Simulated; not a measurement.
# CHOSi (doublet): correlated methods under varied settings at a displaced geometry (v2), part 2 of 3

Gaussian basis; the settings change from run to run. The steps go on from the part before.

## 3. MRCISD+Q(relaxed)(15,9)/STO-3G

File in.yaml:

```yaml
crystal:
  periodic: [false, false, false]
  atoms:
    - {symbol: C, position_ang: [0.105909, -0.248476, 1.697353]}
    - {symbol: Si, position_ang: [-0.058965, 0.165477, 0.023365]}
    - {symbol: O, position_ang: [0.017655, -0.130798, -1.473150]}
    - {symbol: H, position_ang: [0.100764, 0.426177, 2.507002]}
basis:
  gaussian: {orbitals: STO-3G}
magnetization: {spin_polarized: false, initial_magnetization: 1}
correlation: {method: fic_mrcisd_q_relaxed, electrons: outside_noble_gas, active_space: {window: {electrons: 15, orbitals: 9}, states: [{multiplicity: 2, weights: [1, 1, 1, 1]}]}}
```

Started as:

```console
dft run in.yaml --threads 1 --pin off --events-out ev --progress --plain --max-ram 2393MiB
```

Standard output:

```text
Functional definition: HF
  name "HF"
  cite "Fock, Z. Phys. 61, 126 (1930) doi:10.1007/BF01340294"
  parent pbe
  exchange = exact_x
  correlation = 0
342 factors; integrals over basis functions are off by at most 3.0e-8 eV
mean field evaluation 1: about -10802.7794 eV, gradient 3.3e1 eV
mean field evaluation 2: about -10802.8093 eV, gradient 3.3e1 eV
mean field evaluation 4: about -10807.3519 eV, gradient 6.6e0 eV
mean field evaluation 8: about -10807.7230 eV, gradient 2.8e-1 eV
mean field evaluation 16: about -10807.1644 eV, gradient 3.5e0 eV
mean field evaluation 32: about -10806.8173 eV, gradient 1.3e-4 eV
mean field evaluation 64: about -10807.7146 eV, gradient 6.8e-1 eV
mean field -10807.72407913 eV, -397.1765341696 hartree, gradient 2.6e-6 eV, S^2 0.750000; 8 other end points of the search recorded, 0 dependent functions left out
reference -10807.72407913 eV, -397.1765341696 hartree; 15, 14 occupied and 5, 6 virtual orbitals, 342 factors
state -10808.98925459 eV, -397.2230285100 hartree
state -10808.51319914 eV, -397.2055337950 hartree
state -10806.57660105 eV, -397.1343651278 hartree
state -10806.49397194 eV, -397.1313285642 hartree
contracted CI cycle   1: correlation 0.00000000 eV, 0.0000000000 hartree, residual 1.25e1 eV
contracted CI cycle   2: correlation -3.61868905 eV, -0.1329843699 hartree, residual 4.12e0 eV
contracted CI cycle   3: correlation -4.15782768 eV, -0.1527973489 hartree, residual 2.12e0 eV
contracted CI cycle   4: correlation -4.27196387 eV, -0.1569917765 hartree, residual 1.22e0 eV
contracted CI cycle   5: correlation -4.31027839 eV, -0.1583998091 hartree, residual 7.25e-1 eV
contracted CI cycle   6: correlation -4.32367460 eV, -0.1588921110 hartree, residual 4.71e-1 eV
contracted CI cycle   7: correlation -4.32926001 eV, -0.1590973708 hartree, residual 2.30e-1 eV
contracted CI cycle   8: correlation -4.33092423 eV, -0.1591585298 hartree, residual 1.35e-1 eV
contracted CI cycle   9: correlation -4.33146370 eV, -0.1591783549 hartree, residual 6.81e-2 eV
contracted CI cycle  10: correlation -4.33161237 eV, -0.1591838184 hartree, residual 4.69e-2 eV
contracted CI cycle  11: correlation -4.33167491 eV, -0.1591861169 hartree, residual 3.08e-2 eV
contracted CI cycle  12: correlation -4.33169914 eV, -0.1591870072 hartree, residual 1.85e-2 eV
contracted CI cycle  13: correlation -4.33170937 eV, -0.1591873834 hartree, residual 1.11e-2 eV
contracted CI cycle  14: correlation -4.33171276 eV, -0.1591875076 hartree, residual 6.10e-3 eV
contracted CI cycle  15: correlation -4.33171356 eV, -0.1591875370 hartree, residual 3.34e-3 eV
contracted CI cycle  16: correlation -4.33171379 eV, -0.1591875457 hartree, residual 1.74e-3 eV
state -10808.98925459 eV, -397.2230285100 hartree; corrected -10814.16449123 eV, -397.4132149487 hartree
contracted CI cycle   1: correlation -0.00000000 eV, -0.0000000000 hartree, residual 1.23e1 eV
contracted CI cycle   2: correlation -3.43220689 eV, -0.1261312769 hartree, residual 3.95e0 eV
contracted CI cycle   3: correlation -3.89891522 eV, -0.1432824915 hartree, residual 2.02e0 eV
contracted CI cycle   4: correlation -4.00728641 eV, -0.1472650594 hartree, residual 1.10e0 eV
contracted CI cycle   5: correlation -4.03890842 eV, -0.1484271469 hartree, residual 6.95e-1 eV
contracted CI cycle   6: correlation -4.05120869 eV, -0.1488791735 hartree, residual 4.57e-1 eV
contracted CI cycle   7: correlation -4.05884762 eV, -0.1491598988 hartree, residual 3.56e-1 eV
contracted CI cycle   8: correlation -4.06489270 eV, -0.1493820515 hartree, residual 3.55e-1 eV
contracted CI cycle   9: correlation -4.07039444 eV, -0.1495842368 hartree, residual 3.20e-1 eV
contracted CI cycle  10: correlation -4.07464601 eV, -0.1497404789 hartree, residual 2.73e-1 eV
contracted CI cycle  11: correlation -4.07686497 eV, -0.1498220243 hartree, residual 1.56e-1 eV
contracted CI cycle  12: correlation -4.07747756 eV, -0.1498445364 hartree, residual 1.01e-1 eV
contracted CI cycle  13: correlation -4.07773607 eV, -0.1498540367 hartree, residual 5.20e-2 eV
contracted CI cycle  14: correlation -4.07779922 eV, -0.1498563573 hartree, residual 2.60e-2 eV
contracted CI cycle  15: correlation -4.07781435 eV, -0.1498569134 hartree, residual 1.29e-2 eV
contracted CI cycle  16: correlation -4.07781780 eV, -0.1498570399 hartree, residual 6.85e-3 eV
contracted CI cycle  17: correlation -4.07781881 eV, -0.1498570770 hartree, residual 3.69e-3 eV
contracted CI cycle  18: correlation -4.07781911 eV, -0.1498570883 hartree, residual 2.13e-3 eV
contracted CI cycle  19: correlation -4.07781922 eV, -0.1498570924 hartree, residual 1.11e-3 eV
state -10808.51319914 eV, -397.2055337950 hartree; corrected -10813.29974623 eV, -397.3814361561 hartree
contracted CI cycle   1: correlation 0.00000000 eV, 0.0000000000 hartree, residual 1.17e1 eV
contracted CI cycle   2: correlation -3.11193318 eV, -0.1143614350 hartree, residual 3.72e0 eV
contracted CI cycle   3: correlation -3.52123373 eV, -0.1294029526 hartree, residual 1.98e0 eV
contracted CI cycle   4: correlation -3.62528278 eV, -0.1332266850 hartree, residual 1.20e0 eV
contracted CI cycle   5: correlation -3.66700782 eV, -0.1347600518 hartree, residual 8.42e-1 eV
contracted CI cycle   6: correlation -3.69302952 eV, -0.1357163317 hartree, residual 7.90e-1 eV
contracted CI cycle   7: correlation -3.72953210 eV, -0.1370577768 hartree, residual 1.07e0 eV
contracted CI cycle   8: correlation -3.52346113 eV, -0.1294848081 hartree, residual 3.26e0 eV
contracted CI cycle   9: correlation -3.65228399 eV, -0.1342189609 hartree, residual 8.50e-1 eV
contracted CI cycle  10: correlation -3.67276691 eV, -0.1349716945 hartree, residual 4.71e-1 eV
contracted CI cycle  11: correlation -3.68234057 eV, -0.1353235198 hartree, residual 4.18e-1 eV
contracted CI cycle  12: correlation -3.69071083 eV, -0.1356311212 hartree, residual 4.94e-1 eV
contracted CI cycle  13: correlation -3.72528301 eV, -0.1369016256 hartree, residual 1.28e0 eV
contracted CI cycle  14: correlation -3.62099662 eV, -0.1330691715 hartree, residual 1.51e0 eV
contracted CI cycle  15: correlation -3.65972193 eV, -0.1344923004 hartree, residual 5.68e-1 eV
contracted CI cycle  16: correlation -3.67219127 eV, -0.1349505402 hartree, residual 4.04e-1 eV
contracted CI cycle  17: correlation -3.68488939 eV, -0.1354171876 hartree, residual 5.97e-1 eV
contracted CI cycle  18: correlation -3.72364095 eV, -0.1368412809 hartree, residual 1.38e0 eV
contracted CI cycle  19: correlation -3.62964692 eV, -0.1333870639 hartree, residual 1.05e0 eV
contracted CI cycle  20: correlation -3.65048479 eV, -0.1341528418 hartree, residual 4.78e-1 eV
contracted CI cycle  21: correlation -3.65914816 eV, -0.1344712146 hartree, residual 3.31e-1 eV
contracted CI cycle  22: correlation -3.66488120 eV, -0.1346819000 hartree, residual 2.92e-1 eV
contracted CI cycle  23: correlation -3.67388003 eV, -0.1350126010 hartree, residual 6.44e-1 eV
contracted CI cycle  24: correlation -3.62079741 eV, -0.1330618505 hartree, residual 1.57e0 eV
contracted CI cycle  25: correlation -3.65311523 eV, -0.1342495086 hartree, residual 3.57e-1 eV
contracted CI cycle  26: correlation -3.65688971 eV, -0.1343882182 hartree, residual 2.05e-1 eV
contracted CI cycle  27: correlation -3.65865236 eV, -0.1344529943 hartree, residual 1.65e-1 eV
contracted CI cycle  28: correlation -3.66029542 eV, -0.1345133755 hartree, residual 1.69e-1 eV
contracted CI cycle  29: correlation -3.66492189 eV, -0.1346833953 hartree, residual 5.51e-1 eV
contracted CI cycle  30: correlation -3.65322803 eV, -0.1342536539 hartree, residual 4.26e-1 eV
contracted CI cycle  31: correlation -3.65703235 eV, -0.1343934601 hartree, residual 1.60e-1 eV
contracted CI cycle  32: correlation -3.65777057 eV, -0.1344205889 hartree, residual 8.03e-2 eV
contracted CI cycle  33: correlation -3.65809262 eV, -0.1344324241 hartree, residual 7.15e-2 eV
contracted CI cycle  34: correlation -3.65837310 eV, -0.1344427315 hartree, residual 8.33e-2 eV
contracted CI cycle  35: correlation -3.65951650 eV, -0.1344847508 hartree, residual 2.40e-1 eV
contracted CI cycle  36: correlation -3.65725461 eV, -0.1344016278 hartree, residual 1.57e-1 eV
contracted CI cycle  37: correlation -3.65776157 eV, -0.1344202585 hartree, residual 6.94e-2 eV
contracted CI cycle  38: correlation -3.65789969 eV, -0.1344253344 hartree, residual 3.33e-2 eV
contracted CI cycle  39: correlation -3.65796104 eV, -0.1344275888 hartree, residual 3.31e-2 eV
contracted CI cycle  40: correlation -3.65802279 eV, -0.1344298579 hartree, residual 3.89e-2 eV
contracted CI cycle  41: correlation -3.65840052 eV, -0.1344437393 hartree, residual 1.84e-1 eV
contracted CI cycle  42: correlation -3.65779718 eV, -0.1344215671 hartree, residual 5.95e-2 eV
contracted CI cycle  43: correlation -3.65788098 eV, -0.1344246467 hartree, residual 2.82e-2 eV
contracted CI cycle  44: correlation -3.65790816 eV, -0.1344256456 hartree, residual 1.66e-2 eV
contracted CI cycle  45: correlation -3.65792578 eV, -0.1344262931 hartree, residual 1.93e-2 eV
contracted CI cycle  46: correlation -3.65795357 eV, -0.1344273142 hartree, residual 2.91e-2 eV
contracted CI cycle  47: correlation -3.65670666 eV, -0.1343814912 hartree, residual 7.74e-1 eV
contracted CI cycle  48: correlation -3.65786567 eV, -0.1344240840 hartree, residual 2.81e-2 eV
contracted CI cycle  49: correlation -3.65789176 eV, -0.1344250426 hartree, residual 1.66e-2 eV
contracted CI cycle  50: correlation -3.65790296 eV, -0.1344254544 hartree, residual 1.35e-2 eV
contracted CI cycle  51: correlation -3.65791563 eV, -0.1344259201 hartree, residual 1.77e-2 eV
contracted CI cycle  52: correlation -3.65799028 eV, -0.1344286632 hartree, residual 7.27e-2 eV
contracted CI cycle  53: correlation -3.65784433 eV, -0.1344232997 hartree, residual 4.27e-2 eV
contracted CI cycle  54: correlation -3.65787916 eV, -0.1344245799 hartree, residual 1.40e-2 eV
contracted CI cycle  55: correlation -3.65788753 eV, -0.1344248874 hartree, residual 1.08e-2 eV
contracted CI cycle  56: correlation -3.65789281 eV, -0.1344250812 hartree, residual 1.03e-2 eV
contracted CI cycle  57: correlation -3.65790764 eV, -0.1344256264 hartree, residual 2.51e-2 eV
contracted CI cycle  58: correlation -3.65784457 eV, -0.1344233084 hartree, residual 4.64e-2 eV
contracted CI cycle  59: correlation -3.65787564 eV, -0.1344244504 hartree, residual 1.40e-2 eV
contracted CI cycle  60: correlation -3.65788161 eV, -0.1344246699 hartree, residual 6.81e-3 eV
contracted CI cycle  61: correlation -3.65788388 eV, -0.1344247530 hartree, residual 6.12e-3 eV
contracted CI cycle  62: correlation -3.65788593 eV, -0.1344248285 hartree, residual 6.87e-3 eV
contracted CI cycle  63: correlation -3.65789308 eV, -0.1344250914 hartree, residual 2.23e-2 eV
contracted CI cycle  64: correlation -3.65787715 eV, -0.1344245059 hartree, residual 1.33e-2 eV
contracted CI cycle  65: correlation -3.65788132 eV, -0.1344246591 hartree, residual 5.23e-3 eV
contracted CI cycle  66: correlation -3.65788220 eV, -0.1344246914 hartree, residual 3.26e-3 eV
contracted CI cycle  67: correlation -3.65788266 eV, -0.1344247083 hartree, residual 2.72e-3 eV
contracted CI cycle  68: correlation -3.65788317 eV, -0.1344247271 hartree, residual 3.42e-3 eV
contracted CI cycle  69: correlation -3.65788600 eV, -0.1344248309 hartree, residual 1.73e-2 eV
contracted CI cycle  70: correlation -3.65788145 eV, -0.1344246640 hartree, residual 5.00e-3 eV
contracted CI cycle  71: correlation -3.65788216 eV, -0.1344246899 hartree, residual 2.21e-3 eV
contracted CI cycle  72: correlation -3.65788231 eV, -0.1344246954 hartree, residual 1.40e-3 eV
contracted CI cycle  73: correlation -3.65788240 eV, -0.1344246989 hartree, residual 1.28e-3 eV
contracted CI cycle  74: correlation -3.65788251 eV, -0.1344247030 hartree, residual 1.62e-3 eV
contracted CI cycle  75: correlation -3.65788337 eV, -0.1344247346 hartree, residual 1.06e-2 eV
contracted CI cycle  76: correlation -3.65788218 eV, -0.1344246908 hartree, residual 2.00e-3 eV
contracted CI cycle  77: correlation -3.65788230 eV, -0.1344246950 hartree, residual 1.03e-3 eV
contracted CI cycle  78: correlation -3.65788233 eV, -0.1344246962 hartree, residual 6.36e-4 eV
state -10806.57660105 eV, -397.1343651278 hartree; corrected -10810.82591930 eV, -397.2905246934 hartree
contracted CI cycle   1: correlation 0.00000000 eV, 0.0000000000 hartree, residual 1.17e1 eV
contracted CI cycle   2: correlation -3.09959868 eV, -0.1139081505 hartree, residual 3.68e0 eV
contracted CI cycle   3: correlation -3.50467542 eV, -0.1287944460 hartree, residual 2.05e0 eV
contracted CI cycle   4: correlation -3.61706701 eV, -0.1329247608 hartree, residual 1.32e0 eV
contracted CI cycle   5: correlation -3.67196086 eV, -0.1349420727 hartree, residual 1.01e0 eV
contracted CI cycle   6: correlation -3.71759383 eV, -0.1366190534 hartree, residual 1.16e0 eV
contracted CI cycle   7: correlation -3.82108602 eV, -0.1404223213 hartree, residual 1.99e0 eV
contracted CI cycle   8: correlation -3.58360304 eV, -0.1316949827 hartree, residual 1.96e0 eV
contracted CI cycle   9: correlation -3.65774628 eV, -0.1344196965 hartree, residual 7.67e-1 eV
contracted CI cycle  10: correlation -3.67858653 eV, -0.1351855617 hartree, residual 5.57e-1 eV
contracted CI cycle  11: correlation -3.69155655 eV, -0.1356622009 hartree, residual 5.70e-1 eV
contracted CI cycle  12: correlation -3.71035649 eV, -0.1363530859 hartree, residual 7.81e-1 eV
contracted CI cycle  13: correlation -3.81146566 eV, -0.1400687794 hartree, residual 2.26e0 eV
contracted CI cycle  14: correlation -3.62959055 eV, -0.1333849925 hartree, residual 1.24e0 eV
contracted CI cycle  15: correlation -3.65813951 eV, -0.1344341474 hartree, residual 6.20e-1 eV
contracted CI cycle  16: correlation -3.67411483 eV, -0.1350212295 hartree, residual 5.14e-1 eV
contracted CI cycle  17: correlation -3.70422357 eV, -0.1361277054 hartree, residual 1.19e0 eV
contracted CI cycle  18: correlation -3.56510614 eV, -0.1310152341 hartree, residual 2.34e0 eV
contracted CI cycle  19: correlation -3.64195084 eV, -0.1338392248 hartree, residual 7.12e-1 eV
contracted CI cycle  20: correlation -3.65663121 eV, -0.1343787184 hartree, residual 4.15e-1 eV
contracted CI cycle  21: correlation -3.66436187 eV, -0.1346628149 hartree, residual 3.75e-1 eV
contracted CI cycle  22: correlation -3.66995880 eV, -0.1348684982 hartree, residual 3.12e-1 eV
contracted CI cycle  23: correlation -3.68245524 eV, -0.1353277340 hartree, residual 8.03e-1 eV
contracted CI cycle  24: correlation -3.64322382 eV, -0.1338860058 hartree, residual 9.90e-1 eV
contracted CI cycle  25: correlation -3.65960087 eV, -0.1344878512 hartree, residual 3.41e-1 eV
contracted CI cycle  26: correlation -3.66298047 eV, -0.1346120493 hartree, residual 1.97e-1 eV
contracted CI cycle  27: correlation -3.66493570 eV, -0.1346839027 hartree, residual 1.76e-1 eV
contracted CI cycle  28: correlation -3.66652461 eV, -0.1347422942 hartree, residual 1.77e-1 eV
contracted CI cycle  29: correlation -3.67047719 eV, -0.1348875488 hartree, residual 4.84e-1 eV
contracted CI cycle  30: correlation -3.65917910 eV, -0.1344723517 hartree, residual 4.50e-1 eV
contracted CI cycle  31: correlation -3.66326953 eV, -0.1346226720 hartree, residual 1.81e-1 eV
contracted CI cycle  32: correlation -3.66418737 eV, -0.1346564023 hartree, residual 9.85e-2 eV
contracted CI cycle  33: correlation -3.66481321 eV, -0.1346794014 hartree, residual 1.13e-1 eV
contracted CI cycle  34: correlation -3.66570436 eV, -0.1347121507 hartree, residual 1.78e-1 eV
contracted CI cycle  35: correlation -3.61604577 eV, -0.1328872310 hartree, residual 2.93e0 eV
contracted CI cycle  36: correlation -3.66277909 eV, -0.1346046488 hartree, residual 2.01e-1 eV
contracted CI cycle  37: correlation -3.66386561 eV, -0.1346445778 hartree, residual 1.36e-1 eV
contracted CI cycle  38: correlation -3.66520925 eV, -0.1346939557 hartree, residual 1.50e-1 eV
contracted CI cycle  39: correlation -3.66746540 eV, -0.1347768674 hartree, residual 3.29e-1 eV
contracted CI cycle  40: correlation -3.65857739 eV, -0.1344502392 hartree, residual 4.99e-1 eV
contracted CI cycle  41: correlation -3.66280601 eV, -0.1346056380 hartree, residual 1.63e-1 eV
contracted CI cycle  42: correlation -3.66357260 eV, -0.1346338098 hartree, residual 8.76e-2 eV
contracted CI cycle  43: correlation -3.66390816 eV, -0.1346461415 hartree, residual 7.54e-2 eV
contracted CI cycle  44: correlation -3.66416829 eV, -0.1346557011 hartree, residual 7.26e-2 eV
contracted CI cycle  45: correlation -3.66493315 eV, -0.1346838091 hartree, residual 2.06e-1 eV
contracted CI cycle  46: correlation -3.66309274 eV, -0.1346161751 hartree, residual 1.51e-1 eV
contracted CI cycle  47: correlation -3.66363064 eV, -0.1346359427 hartree, residual 7.03e-2 eV
contracted CI cycle  48: correlation -3.66378003 eV, -0.1346414328 hartree, residual 4.03e-2 eV
contracted CI cycle  49: correlation -3.66386516 eV, -0.1346445612 hartree, residual 3.88e-2 eV
contracted CI cycle  50: correlation -3.66395138 eV, -0.1346477298 hartree, residual 4.82e-2 eV
contracted CI cycle  51: correlation -3.66448101 eV, -0.1346671933 hartree, residual 2.26e-1 eV
contracted CI cycle  52: correlation -3.66362977 eV, -0.1346359109 hartree, residual 6.33e-2 eV
contracted CI cycle  53: correlation -3.66375436 eV, -0.1346404894 hartree, residual 3.87e-2 eV
contracted CI cycle  54: correlation -3.66380606 eV, -0.1346423891 hartree, residual 2.64e-2 eV
contracted CI cycle  55: correlation -3.66384405 eV, -0.1346437854 hartree, residual 2.89e-2 eV
contracted CI cycle  56: correlation -3.66393298 eV, -0.1346470535 hartree, residual 6.01e-2 eV
contracted CI cycle  57: correlation -3.66355284 eV, -0.1346330837 hartree, residual 1.15e-1 eV
contracted CI cycle  58: correlation -3.66373552 eV, -0.1346397968 hartree, residual 3.34e-2 eV
contracted CI cycle  59: correlation -3.66377039 eV, -0.1346410783 hartree, residual 1.90e-2 eV
contracted CI cycle  60: correlation -3.66378492 eV, -0.1346416124 hartree, residual 1.56e-2 eV
contracted CI cycle  61: correlation -3.66382020 eV, -0.1346429088 hartree, residual 4.08e-2 eV
contracted CI cycle  62: correlation -3.66363998 eV, -0.1346362861 hartree, residual 8.70e-2 eV
contracted CI cycle  63: correlation -3.66374465 eV, -0.1346401325 hartree, residual 2.36e-2 eV
contracted CI cycle  64: correlation -3.66375808 eV, -0.1346406259 hartree, residual 1.19e-2 eV
contracted CI cycle  65: correlation -3.66376364 eV, -0.1346408303 hartree, residual 9.26e-3 eV
contracted CI cycle  66: correlation -3.66376865 eV, -0.1346410145 hartree, residual 1.09e-2 eV
contracted CI cycle  67: correlation -3.66379061 eV, -0.1346418215 hartree, residual 4.07e-2 eV
contracted CI cycle  68: correlation -3.66375218 eV, -0.1346404093 hartree, residual 1.61e-2 eV
contracted CI cycle  69: correlation -3.66375869 eV, -0.1346406486 hartree, residual 8.02e-3 eV
contracted CI cycle  70: correlation -3.66376081 eV, -0.1346407263 hartree, residual 5.15e-3 eV
contracted CI cycle  71: correlation -3.66376195 eV, -0.1346407683 hartree, residual 4.64e-3 eV
contracted CI cycle  72: correlation -3.66376329 eV, -0.1346408176 hartree, residual 5.59e-3 eV
contracted CI cycle  73: correlation -3.66377474 eV, -0.1346412381 hartree, residual 4.12e-2 eV
contracted CI cycle  74: correlation -3.66375930 eV, -0.1346406709 hartree, residual 7.51e-3 eV
contracted CI cycle  75: correlation -3.66376082 eV, -0.1346407266 hartree, residual 3.45e-3 eV
contracted CI cycle  76: correlation -3.66376127 eV, -0.1346407432 hartree, residual 2.68e-3 eV
contracted CI cycle  77: correlation -3.66376162 eV, -0.1346407563 hartree, residual 2.68e-3 eV
contracted CI cycle  78: correlation -3.66376217 eV, -0.1346407764 hartree, residual 3.92e-3 eV
contracted CI cycle  79: correlation -3.66375684 eV, -0.1346405805 hartree, residual 2.40e-2 eV
contracted CI cycle  80: correlation -3.66376074 eV, -0.1346407239 hartree, residual 3.48e-3 eV
contracted CI cycle  81: correlation -3.66376111 eV, -0.1346407376 hartree, residual 1.96e-3 eV
contracted CI cycle  82: correlation -3.66376129 eV, -0.1346407439 hartree, residual 1.71e-3 eV
contracted CI cycle  83: correlation -3.66376148 eV, -0.1346407509 hartree, residual 2.57e-3 eV
contracted CI cycle  84: correlation -3.66377578 eV, -0.1346412766 hartree, residual 8.77e-2 eV
contracted CI cycle  85: correlation -3.66376077 eV, -0.1346407248 hartree, residual 3.06e-3 eV
contracted CI cycle  86: correlation -3.66376098 eV, -0.1346407328 hartree, residual 1.57e-3 eV
contracted CI cycle  87: correlation -3.66376107 eV, -0.1346407360 hartree, residual 1.14e-3 eV
contracted CI cycle  88: correlation -3.66376115 eV, -0.1346407389 hartree, residual 1.33e-3 eV
contracted CI cycle  89: correlation -3.66376159 eV, -0.1346407550 hartree, residual 6.64e-3 eV
contracted CI cycle  90: correlation -3.66376089 eV, -0.1346407293 hartree, residual 1.76e-3 eV
contracted CI cycle  91: correlation -3.66376098 eV, -0.1346407326 hartree, residual 9.63e-4 eV
contracted CI cycle  92: correlation -3.66376101 eV, -0.1346407337 hartree, residual 6.31e-4 eV
contracted CI cycle  93: correlation -3.66376103 eV, -0.1346407344 hartree, residual 5.75e-4 eV
contracted CI cycle  94: correlation -3.66376105 eV, -0.1346407353 hartree, residual 8.59e-4 eV
contracted CI cycle  95: correlation -3.66376081 eV, -0.1346407265 hartree, residual 5.03e-3 eV
contracted CI cycle  96: correlation -3.66376099 eV, -0.1346407331 hartree, residual 6.85e-4 eV
contracted CI cycle  97: correlation -3.66376101 eV, -0.1346407336 hartree, residual 4.04e-4 eV
contracted CI cycle  98: correlation -3.66376101 eV, -0.1346407338 hartree, residual 2.86e-4 eV
contracted CI cycle  99: correlation -3.66376102 eV, -0.1346407340 hartree, residual 3.03e-4 eV
contracted CI cycle 100: correlation -3.66376102 eV, -0.1346407343 hartree, residual 4.88e-4 eV
contracted CI cycle 101: correlation -3.66376098 eV, -0.1346407327 hartree, residual 1.58e-3 eV
contracted CI cycle 102: correlation -3.66376101 eV, -0.1346407336 hartree, residual 3.37e-4 eV
state -10806.49397194 eV, -397.1313285642 hartree; corrected -10810.80781919 eV, -397.2898595265 hartree
Total energy: -10812.27449399 eV, -397.3437588312 hartree
```

Wall time 46 s (1 thread of Intel Xeon Platinum 8375C at 2.90GHz, shared host); peak memory 0.43 GiB.

From the report: 324 determinants; active occupations (of the averaged states) 2.00, 2.00, 2.00, 1.98, 1.82, 1.72, 1.68, 1.43, 0.38.

(Part 2 of 3 ends here.)
